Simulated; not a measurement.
For rock-salt ScN, PBE (PAW) gives:

equilibrium lattice constant a: 4.511 Å
bulk modulus: 198 GPa
cohesive energy: 6.60 eV/atom

Question: What does r²SCAN-D4 (PAW) give for the same quantities?

Answer: 
- lattice constant a: 4.484 Å (shrinks by 0.6 %)
- bulk modulus: 217 GPa (goes up by 9.6 %)
- cohesive energy: 6.72 eV/atom (goes up by 0.12 eV/atom)

For comparison: lattice constant a 4.501 Å (measured, room temperature, not corrected to a static lattice, our sources range from 4.500 to 4.520; as tabulated in Ekuma et al. (2012), arXiv:1206.4277).

Changes are worked out from the printed values.

Unless a cell is named, each level is at its own relaxed cell (PBE 11.48, r²SCAN-D4 11.27 Å³/atom).

The program's density-functional and Hartree–Fock values are scalar-relativistic unless marked +SOC, with PAW data made under PBE.
